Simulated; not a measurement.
# AlH₂F (triplet): PBE, BLYP, r2SCAN, B97M-V, PBE0, B3LYP over vertical spin and charge gaps, def2-QZVPP

How well do these functionals follow the top wave-function level for AlH₂F (triplet) over vertical spin and charge gaps?

Computed with an electronic-structure code, Gaussian basis. Level: def2-QZVPP, all electrons in the functionals.

Plan: PBE, BLYP, r2SCAN, B97M-V, PBE0, B3LYP, at charge 0, triplet; charge 0, singlet; charge 0, quintet; charge 1, doublet; charge 1, quartet.

2 further runs of the same task are left out: 2 set aside as unsound or not needed.

## (1) The geometry

The geometry is a PBE0/def2-TZVP stationary point (not a proven minimum).

4 atoms, charge 0, spin multiplicity 3.

Atoms are counted from 1 here; the program's logs count them from 0.

Bond lengths: Al1–F2 1.669 Å, Al1–H3 1.928 Å, Al1–H4 1.928 Å. Angles: F2–Al1–H3 80.3°, F2–Al1–H4 80.3°, H3–Al1–H4 160.7°.

No dispersion term is added; B97M-V holds VV10 nonlocal correlation. B3LYP takes the VWN-RPA correlation.

The geometry shown and the zero of energy belong to the point charge 0, triplet. The yardstick, UCCSD(T), and other wave-function levels (R restricted, U unrestricted, valence and pair active spaces) come from earlier runs.

## (2) PBE, charge 0, triplet

File in.yaml:

```yaml
crystal:
  periodic: [false, false, false]
  atoms:
    - {symbol: Al, position_ang: [0.000000, 0.000000, 0.674065]}
    - {symbol: F, position_ang: [0.000000, 0.000000, -0.994493]}
    - {symbol: H, position_ang: [0.000000, -1.900804, 0.350451]}
    - {symbol: H, position_ang: [0.000000, 1.900804, 0.350450]}
basis:
  gaussian: {orbitals: "def2-QZVPP.json"}
magnetization: {spin_polarized: true, initial_magnetization: 2}
hamiltonian: {xc: {name: PBE}}
output: {orbitals: {seedname: orbitals}}
```

Run with:

```
$ dft run in.yaml --threads 1 --pin off --events-out ev --progress --plain --max-ram 2393MiB
```

The log of the run (excerpt; [...] marks lines left out):

```text
Functional definition: PBE
  name "PBE"
  cite "Perdew, Burke & Ernzerhof, Phys. Rev. Lett. 77, 3865 (1996) doi:10.1103/PhysRevLett.77.3865"
  parent pbe
[...]
665 factors; their error is unknown
[...]
mean field -9338.75150625 eV, -343.1927878216 hartree, gradient 6.3e-5 eV, S^2 2.008638; 0 other end points of the search recorded, 0 dependent functions left out
reference -9338.75155690 eV, -343.1927896831 hartree; 13, 11 occupied and 174, 176 virtual orbitals, 665 factors
Total energy: -9338.75155690 eV, -343.1927896831 hartree
```

It took 7 s on 1 thread of Arm Neoverse N1, shared host.

From the report: ⟨S²⟩ of the determinant 2.009 (pure triplet: 2.00).

## (3) PBE, charge 0, singlet

Changes to in.yaml since step 2:

```diff
@@ -9,3 +9,3 @@
   gaussian: {orbitals: "def2-QZVPP.json"}
-magnetization: {spin_polarized: true, initial_magnetization: 2}
+magnetization: {spin_polarized: true, initial_magnetization: 0}
 hamiltonian: {xc: {name: PBE}}
```

The command is unchanged.

The log of the run (excerpt; [...] marks lines left out):

```text
Functional definition: PBE
  name "PBE"
  cite "Perdew, Burke & Ernzerhof, Phys. Rev. Lett. 77, 3865 (1996) doi:10.1103/PhysRevLett.77.3865"
  parent pbe
[...]
665 factors; their error is unknown
[...]
mean field -9340.64324754 eV, -343.2623080317 hartree, gradient 6.1e-6 eV, S^2 0.000000; 1 other end points of the search recorded, 0 dependent functions left out
reference -9340.64329296 eV, -343.2623097010 hartree; 12, 12 occupied and 175, 175 virtual orbitals, 665 factors
Total energy: -9340.64329296 eV, -343.2623097010 hartree
```

Wall time 7.5 s (1 thread of Arm Neoverse N1, shared host).

From the report: ⟨S²⟩ of the determinant 0.000 (pure singlet: 0.00).

From charge 0, triplet: -1.892 eV.

## (4) PBE, charge 0, quintet

Changes to in.yaml since step 3:

```diff
@@ -9,3 +9,3 @@
   gaussian: {orbitals: "def2-QZVPP.json"}
-magnetization: {spin_polarized: true, initial_magnetization: 0}
+magnetization: {spin_polarized: true, initial_magnetization: 4}
 hamiltonian: {xc: {name: PBE}}
```

Launched as before.

The log of the run (excerpt; [...] marks lines left out):

```text
Functional definition: PBE
  name "PBE"
  cite "Perdew, Burke & Ernzerhof, Phys. Rev. Lett. 77, 3865 (1996) doi:10.1103/PhysRevLett.77.3865"
  parent pbe
[...]
665 factors; their error is unknown
[...]
mean field -9334.46993257 eV, -343.0354428911 hartree, gradient 1.0e-5 eV, S^2 6.002108; 0 other end points of the search recorded, 0 dependent functions left out
reference -9334.46999135 eV, -343.0354450512 hartree; 14, 10 occupied and 173, 177 virtual orbitals, 665 factors
Total energy: -9334.46999135 eV, -343.0354450512 hartree
```

Wall time 7 s (1 thread of Arm Neoverse N1, shared host).

From the report: ⟨S²⟩ of the determinant 6.002 (pure quintet: 6.00).

From charge 0, triplet: +4.282 eV.

## (5) PBE, charge 1, doublet

Changes to in.yaml since step 4:

```diff
@@ -9,3 +9,4 @@
   gaussian: {orbitals: "def2-QZVPP.json"}
-magnetization: {spin_polarized: true, initial_magnetization: 4}
+total_charge: 1
+magnetization: {spin_polarized: true, initial_magnetization: 1}
 hamiltonian: {xc: {name: PBE}}
```

Launched as before.

The log of the run (excerpt; [...] marks lines left out):

```text
Functional definition: PBE
  name "PBE"
  cite "Perdew, Burke & Ernzerhof, Phys. Rev. Lett. 77, 3865 (1996) doi:10.1103/PhysRevLett.77.3865"
  parent pbe
[...]
665 factors; their error is unknown
[...]
mean field -9330.91894949 eV, -342.9049466699 hartree, gradient 2.9e-5 eV, S^2 0.824012; 0 other end points of the search recorded, 0 dependent functions left out
reference -9330.91898846 eV, -342.9049481018 hartree; 12, 11 occupied and 175, 176 virtual orbitals, 665 factors
Total energy: -9330.91898846 eV, -342.9049481018 hartree
```

It took 7 s on 1 thread of Arm Neoverse N1, shared host.

From the report: ⟨S²⟩ of the determinant 0.824 (pure doublet: 0.75).

From charge 0, triplet: +7.833 eV.

## (6) PBE, charge 1, quartet

Changes to in.yaml since step 5:

```diff
@@ -10,3 +10,3 @@
 total_charge: 1
-magnetization: {spin_polarized: true, initial_magnetization: 1}
+magnetization: {spin_polarized: true, initial_magnetization: 3}
 hamiltonian: {xc: {name: PBE}}
```

The command is unchanged.

The log of the run (excerpt; [...] marks lines left out):

```text
Functional definition: PBE
  name "PBE"
  cite "Perdew, Burke & Ernzerhof, Phys. Rev. Lett. 77, 3865 (1996) doi:10.1103/PhysRevLett.77.3865"
  parent pbe
[...]
665 factors; their error is unknown
[...]
mean field -9328.23711028 eV, -342.8063908966 hartree, gradient 1.4e-5 eV, S^2 3.752806; 0 other end points of the search recorded, 0 dependent functions left out
reference -9328.23715660 eV, -342.8063925990 hartree; 13, 10 occupied and 174, 177 virtual orbitals, 665 factors
Total energy: -9328.23715660 eV, -342.8063925990 hartree
```

It took 6 s on 1 thread of Arm Neoverse N1, shared host.

From the report: ⟨S²⟩ of the determinant 3.753 (pure quartet: 3.75).

From charge 0, triplet: +10.514 eV.

## (7) BLYP, charge 0, triplet

Changes to in.yaml since step 6:

```diff
@@ -9,5 +9,3 @@
   gaussian: {orbitals: "def2-QZVPP.json"}
-total_charge: 1
-magnetization: {spin_polarized: true, initial_magnetization: 3}
-hamiltonian: {xc: {name: PBE}}
-output: {orbitals: {seedname: orbitals}}
+magnetization: {spin_polarized: true, initial_magnetization: 2}
+hamiltonian: {xc: {name: BLYP}}
```

Launched as before.

The log of the run (excerpt; [...] marks lines left out):

```text
Functional definition: BLYP
  name "BLYP"
  cite "Becke, Phys. Rev. A 38, 3098 (1988) doi:10.1103/PhysRevA.38.3098"
  cite "Lee, Yang & Parr, Phys. Rev. B 37, 785 (1988) doi:10.1103/PhysRevB.37.785"
[...]
665 factors; their error is unknown
[...]
mean field -9345.14746896 eV, -343.4278351160 hartree, gradient 2.9e-5 eV, S^2 2.007835; 0 other end points of the search recorded, 0 dependent functions left out
reference -9345.14779037 eV, -343.4278469274 hartree; 13, 11 occupied and 174, 176 virtual orbitals, 665 factors
Total energy: -9345.14779037 eV, -343.4278469274 hartree
```

Run time: 7.5 s. Hardware: 1 thread of Arm Neoverse N1, shared host.

From the report: ⟨S²⟩ of the determinant 2.008 (pure triplet: 2.00).

## (8) BLYP, charge 0, singlet

Changes to in.yaml since step 7:

```diff
@@ -9,3 +9,3 @@
   gaussian: {orbitals: "def2-QZVPP.json"}
-magnetization: {spin_polarized: true, initial_magnetization: 2}
+magnetization: {spin_polarized: true, initial_magnetization: 0}
 hamiltonian: {xc: {name: BLYP}}
```

Same command.

The log of the run (excerpt; [...] marks lines left out):

```text
Functional definition: BLYP
  name "BLYP"
  cite "Becke, Phys. Rev. A 38, 3098 (1988) doi:10.1103/PhysRevA.38.3098"
  cite "Lee, Yang & Parr, Phys. Rev. B 37, 785 (1988) doi:10.1103/PhysRevB.37.785"
[...]
665 factors; their error is unknown
[...]
mean field -9347.03610202 eV, -343.4972411005 hartree, gradient 6.5e-6 eV, S^2 0.000000; 1 other end points of the search recorded, 0 dependent functions left out
reference -9347.03641603 eV, -343.4972526404 hartree; 12, 12 occupied and 175, 175 virtual orbitals, 665 factors
Total energy: -9347.03641603 eV, -343.4972526404 hartree
```

It took 8 s on 1 thread of Arm Neoverse N1, shared host.

From the report: ⟨S²⟩ of the determinant 0.000 (pure singlet: 0.00).

From charge 0, triplet: -1.889 eV.

## (9) BLYP, charge 0, quintet

Changes to in.yaml since step 8:

```diff
@@ -9,3 +9,3 @@
   gaussian: {orbitals: "def2-QZVPP.json"}
-magnetization: {spin_polarized: true, initial_magnetization: 0}
+magnetization: {spin_polarized: true, initial_magnetization: 4}
 hamiltonian: {xc: {name: BLYP}}
```

The command is unchanged.

The log of the run (excerpt; [...] marks lines left out):

```text
Functional definition: BLYP
  name "BLYP"
  cite "Becke, Phys. Rev. A 38, 3098 (1988) doi:10.1103/PhysRevA.38.3098"
  cite "Lee, Yang & Parr, Phys. Rev. B 37, 785 (1988) doi:10.1103/PhysRevB.37.785"
[...]
665 factors; their error is unknown
[...]
mean field -9340.45500876 eV, -343.2553903840 hartree, gradient 3.0e-5 eV, S^2 6.002670; 0 other end points of the search recorded, 0 dependent functions left out
reference -9340.45532742 eV, -343.2554020947 hartree; 14, 10 occupied and 173, 177 virtual orbitals, 665 factors
Total energy: -9340.45532742 eV, -343.2554020947 hartree
```

Wall time 6.5 s (1 thread of Arm Neoverse N1, shared host).

From the report: ⟨S²⟩ of the determinant 6.003 (pure quintet: 6.00).

From charge 0, triplet: +4.692 eV.

## (10) BLYP, charge 1, doublet

Changes to in.yaml since step 9:

```diff
@@ -9,3 +9,4 @@
   gaussian: {orbitals: "def2-QZVPP.json"}
-magnetization: {spin_polarized: true, initial_magnetization: 4}
+total_charge: 1
+magnetization: {spin_polarized: true, initial_magnetization: 1}
 hamiltonian: {xc: {name: BLYP}}
```

Launched as before.

The log of the run (excerpt; [...] marks lines left out):

```text
Functional definition: BLYP
  name "BLYP"
  cite "Becke, Phys. Rev. A 38, 3098 (1988) doi:10.1103/PhysRevA.38.3098"
  cite "Lee, Yang & Parr, Phys. Rev. B 37, 785 (1988) doi:10.1103/PhysRevB.37.785"
[...]
665 factors; their error is unknown
[...]
mean field -9337.39326830 eV, -343.1428734976 hartree, gradient 1.6e-5 eV, S^2 0.818090; 0 other end points of the search recorded, 0 dependent functions left out
reference -9337.39355663 eV, -343.1428840933 hartree; 12, 11 occupied and 175, 176 virtual orbitals, 665 factors
Total energy: -9337.39355663 eV, -343.1428840933 hartree
```

Wall time 7.5 s (1 thread of Arm Neoverse N1, shared host).

From the report: ⟨S²⟩ of the determinant 0.818 (pure doublet: 0.75).

From charge 0, triplet: +7.754 eV.

## (11) BLYP, charge 1, quartet

Changes to in.yaml since step 10:

```diff
@@ -10,3 +10,3 @@
 total_charge: 1
-magnetization: {spin_polarized: true, initial_magnetization: 1}
+magnetization: {spin_polarized: true, initial_magnetization: 3}
 hamiltonian: {xc: {name: BLYP}}
```

Launched as before.

The log of the run (excerpt; [...] marks lines left out):

```text
Functional definition: BLYP
  name "BLYP"
  cite "Becke, Phys. Rev. A 38, 3098 (1988) doi:10.1103/PhysRevA.38.3098"
  cite "Lee, Yang & Parr, Phys. Rev. B 37, 785 (1988) doi:10.1103/PhysRevB.37.785"
[...]
665 factors; their error is unknown
[...]
mean field -9334.50191915 eV, -343.0366183759 hartree, gradient 1.4e-5 eV, S^2 3.753118; 0 other end points of the search recorded, 0 dependent functions left out
reference -9334.50221671 eV, -343.0366293111 hartree; 13, 10 occupied and 174, 177 virtual orbitals, 665 factors
Total energy: -9334.50221671 eV, -343.0366293111 hartree
```

Wall time 7 s (1 thread of Arm Neoverse N1, shared host).

From the report: ⟨S²⟩ of the determinant 3.753 (pure quartet: 3.75).

From charge 0, triplet: +10.646 eV.

## (12) r2SCAN, charge 0, triplet

Changes to in.yaml since step 11:

```diff
@@ -9,4 +9,3 @@
   gaussian: {orbitals: "def2-QZVPP.json"}
-total_charge: 1
-magnetization: {spin_polarized: true, initial_magnetization: 3}
-hamiltonian: {xc: {name: BLYP}}
+magnetization: {spin_polarized: true, initial_magnetization: 2}
+hamiltonian: {xc: {name: r2SCAN}}
```

Launched as before.

The log of the run (excerpt; [...] marks lines left out):

```text
Functional definition: r2SCAN
  name "r2SCAN"
  cite "Furness, Kaplan, Ning, Perdew & Sun, J. Phys. Chem. Lett. 11, 8208 (2020) doi:10.1021/acs.jpclett.0c02405"
  cite "Furness, Kaplan, Ning, Perdew & Sun, J. Phys. Chem. Lett. 11, 9248 (2020) doi:10.1021/acs.jpclett.0c03077"
  parent r2scan
[...]
665 factors; their error is unknown
[...]
mean field -9343.20471691 eV, -343.3564402949 hartree, gradient 4.3e-5 eV, S^2 2.018641; 0 other end points of the search recorded, 0 dependent functions left out
reference -9343.20473611 eV, -343.3564410003 hartree; 13, 11 occupied and 174, 176 virtual orbitals, 665 factors
Total energy: -9343.20473611 eV, -343.3564410003 hartree
```

Wall time 15 s (1 thread of Arm Neoverse N1, shared host).

From the report: ⟨S²⟩ of the determinant 2.019 (pure triplet: 2.00).

## (13) r2SCAN, charge 0, singlet

Changes to in.yaml since step 12:

```diff
@@ -9,3 +9,3 @@
   gaussian: {orbitals: "def2-QZVPP.json"}
-magnetization: {spin_polarized: true, initial_magnetization: 2}
+magnetization: {spin_polarized: true, initial_magnetization: 0}
 hamiltonian: {xc: {name: r2SCAN}}
```

The command is unchanged.

The log of the run (excerpt; [...] marks lines left out):

```text
Functional definition: r2SCAN
  name "r2SCAN"
  cite "Furness, Kaplan, Ning, Perdew & Sun, J. Phys. Chem. Lett. 11, 8208 (2020) doi:10.1021/acs.jpclett.0c02405"
  cite "Furness, Kaplan, Ning, Perdew & Sun, J. Phys. Chem. Lett. 11, 9248 (2020) doi:10.1021/acs.jpclett.0c03077"
  parent r2scan
[...]
665 factors; their error is unknown
[...]
mean field -9344.99543660 eV, -343.4222480298 hartree, gradient 8.2e-6 eV, S^2 0.000000; 2 other end points of the search recorded, 0 dependent functions left out
reference -9344.99545405 eV, -343.4222486708 hartree; 12, 12 occupied and 175, 175 virtual orbitals, 665 factors
Total energy: -9344.99545405 eV, -343.4222486708 hartree
```

Run time: 28 s. Hardware: 1 thread of Arm Neoverse N1, shared host; peak memory 0.36 GiB.

From the report: ⟨S²⟩ of the determinant 0.000 (pure singlet: 0.00).

From charge 0, triplet: -1.791 eV.

## (14) r2SCAN, charge 0, quintet

Changes to in.yaml since step 13:

```diff
@@ -9,3 +9,3 @@
   gaussian: {orbitals: "def2-QZVPP.json"}
-magnetization: {spin_polarized: true, initial_magnetization: 0}
+magnetization: {spin_polarized: true, initial_magnetization: 4}
 hamiltonian: {xc: {name: r2SCAN}}
```

Same command.

The log of the run (excerpt; [...] marks lines left out):

```text
Functional definition: r2SCAN
  name "r2SCAN"
  cite "Furness, Kaplan, Ning, Perdew & Sun, J. Phys. Chem. Lett. 11, 8208 (2020) doi:10.1021/acs.jpclett.0c02405"
  cite "Furness, Kaplan, Ning, Perdew & Sun, J. Phys. Chem. Lett. 11, 9248 (2020) doi:10.1021/acs.jpclett.0c03077"
  parent r2scan
[...]
665 factors; their error is unknown
[...]
mean field -9339.12598237 eV, -343.2065495651 hartree, gradient 1.6e-5 eV, S^2 6.003548; 0 other end points of the search recorded, 0 dependent functions left out
reference -9339.12600790 eV, -343.2065505032 hartree; 14, 10 occupied and 173, 177 virtual orbitals, 665 factors
Total energy: -9339.12600790 eV, -343.2065505032 hartree
```

Run time: 13 s. Hardware: 1 thread of Arm Neoverse N1, shared host.

From the report: ⟨S²⟩ of the determinant 6.004 (pure quintet: 6.00).

From charge 0, triplet: +4.079 eV.

## (15) r2SCAN, charge 1, doublet

Changes to in.yaml since step 14:

```diff
@@ -9,3 +9,4 @@
   gaussian: {orbitals: "def2-QZVPP.json"}
-magnetization: {spin_polarized: true, initial_magnetization: 4}
+total_charge: 1
+magnetization: {spin_polarized: true, initial_magnetization: 1}
 hamiltonian: {xc: {name: r2SCAN}}
```

Same command.

The log of the run (excerpt; [...] marks lines left out):

```text
Functional definition: r2SCAN
  name "r2SCAN"
  cite "Furness, Kaplan, Ning, Perdew & Sun, J. Phys. Chem. Lett. 11, 8208 (2020) doi:10.1021/acs.jpclett.0c02405"
  cite "Furness, Kaplan, Ning, Perdew & Sun, J. Phys. Chem. Lett. 11, 9248 (2020) doi:10.1021/acs.jpclett.0c03077"
  parent r2scan
[...]
665 factors; their error is unknown
[...]
mean field -9335.29799993 eV, -343.0658738052 hartree, gradient 3.1e-5 eV, S^2 0.949840; 0 other end points of the search recorded, 0 dependent functions left out
reference -9335.29801380 eV, -343.0658743149 hartree; 12, 11 occupied and 175, 176 virtual orbitals, 665 factors
Total energy: -9335.29801380 eV, -343.0658743149 hartree
```

Run time: 14 s. Hardware: 1 thread of Arm Neoverse N1, shared host.

From the report: ⟨S²⟩ of the determinant 0.950 (pure doublet: 0.75).

From charge 0, triplet: +7.907 eV.

## (16) r2SCAN, charge 1, quartet

Changes to in.yaml since step 15:

```diff
@@ -10,3 +10,3 @@
 total_charge: 1
-magnetization: {spin_polarized: true, initial_magnetization: 1}
+magnetization: {spin_polarized: true, initial_magnetization: 3}
 hamiltonian: {xc: {name: r2SCAN}}
```

Launched as before.

The log of the run (excerpt; [...] marks lines left out):

```text
Functional definition: r2SCAN
  name "r2SCAN"
  cite "Furness, Kaplan, Ning, Perdew & Sun, J. Phys. Chem. Lett. 11, 8208 (2020) doi:10.1021/acs.jpclett.0c02405"
  cite "Furness, Kaplan, Ning, Perdew & Sun, J. Phys. Chem. Lett. 11, 9248 (2020) doi:10.1021/acs.jpclett.0c03077"
  parent r2scan
[...]
665 factors; their error is unknown
[...]
mean field -9332.80387938 eV, -342.9742165654 hartree, gradient 5.1e-5 eV, S^2 3.754420; 0 other end points of the search recorded, 0 dependent functions left out
reference -9332.80389423 eV, -342.9742171114 hartree; 13, 10 occupied and 174, 177 virtual orbitals, 665 factors
Total energy: -9332.80389423 eV, -342.9742171114 hartree
```

It took 13 s on 1 thread of Arm Neoverse N1, shared host.

From the report: ⟨S²⟩ of the determinant 3.754 (pure quartet: 3.75).

From charge 0, triplet: +10.401 eV.

## (17) B97M-V, charge 0, triplet

Changes to in.yaml since step 16:

```diff
@@ -9,4 +9,3 @@
   gaussian: {orbitals: "def2-QZVPP.json"}
-total_charge: 1
-magnetization: {spin_polarized: true, initial_magnetization: 3}
-hamiltonian: {xc: {name: r2SCAN}}
+magnetization: {spin_polarized: true, initial_magnetization: 2}
+hamiltonian: {xc: {name: B97M-V}}
```

The command is unchanged.

The log of the run (excerpt; [...] marks lines left out):

```text
Functional definition: B97M-V
  name "B97M-V"
  cite "Mardirossian & Head-Gordon, J. Chem. Phys. 142, 074111 (2015) doi:10.1063/1.4907719"
  cite "Becke, J. Chem. Phys. 107, 8554 (1997) doi:10.1063/1.475007"
  cite "Vydrov & Van Voorhis, J. Chem. Phys. 133, 244103 (2010) doi:10.1063/1.3521275"
  # Of w^i u^j: cxij and so on, Table III.
[...]
  gx(w, u) = cx00 + cx01*u + cx02*u^2 + (cx10 + cx11*u)*w
[...]
  gos(w, u) = cos00 + cos01*u + cos03*u^3 + cos10*w + cos32*w^3*u^2
[...]
      + integral(e_c_pw_mod_opposite_spin*gos(b97_w_opposite, b97_u_opposite)) + vv10(b, c)
665 factors; their error is unknown
[...]
mean field -9342.36905150 eV, -343.3257301576 hartree, gradient 7.7e-5 eV, S^2 2.007869; 0 other end points of the search recorded, 0 dependent functions left out
reference -9342.36912204 eV, -343.3257327496 hartree; 13, 11 occupied and 174, 176 virtual orbitals, 665 factors
Total energy: -9342.36912204 eV, -343.3257327496 hartree
```

Wall time 25 s (1 thread of Arm Neoverse N1, shared host); peak memory 0.28 GiB.

From the report: ⟨S²⟩ of the determinant 2.008 (pure triplet: 2.00).

## (18) B97M-V, charge 0, singlet

Changes to in.yaml since step 17:

```diff
@@ -9,3 +9,3 @@
   gaussian: {orbitals: "def2-QZVPP.json"}
-magnetization: {spin_polarized: true, initial_magnetization: 2}
+magnetization: {spin_polarized: true, initial_magnetization: 0}
 hamiltonian: {xc: {name: B97M-V}}
```

Launched as before.

The log of the run (excerpt; [...] marks lines left out):

```text
Functional definition: B97M-V
  name "B97M-V"
  cite "Mardirossian & Head-Gordon, J. Chem. Phys. 142, 074111 (2015) doi:10.1063/1.4907719"
  cite "Becke, J. Chem. Phys. 107, 8554 (1997) doi:10.1063/1.475007"
  cite "Vydrov & Van Voorhis, J. Chem. Phys. 133, 244103 (2010) doi:10.1063/1.3521275"
  # Of w^i u^j: cxij and so on, Table III.
[...]
  gx(w, u) = cx00 + cx01*u + cx02*u^2 + (cx10 + cx11*u)*w
[...]
  gos(w, u) = cos00 + cos01*u + cos03*u^3 + cos10*w + cos32*w^3*u^2
[...]
      + integral(e_c_pw_mod_opposite_spin*gos(b97_w_opposite, b97_u_opposite)) + vv10(b, c)
665 factors; their error is unknown
[...]
mean field -9344.46086379 eV, -343.4026028414 hartree, gradient 1.2e-5 eV, S^2 0.000000; 1 other end points of the search recorded, 0 dependent functions left out
reference -9344.46092798 eV, -343.4026052001 hartree; 12, 12 occupied and 175, 175 virtual orbitals, 665 factors
Total energy: -9344.46092798 eV, -343.4026052001 hartree
```

Run time: 26 s. Hardware: 1 thread of Arm Neoverse N1, shared host; peak memory 0.29 GiB.

From the report: ⟨S²⟩ of the determinant 0.000 (pure singlet: 0.00).

From charge 0, triplet: -2.092 eV.

[end of part 1 of 2]
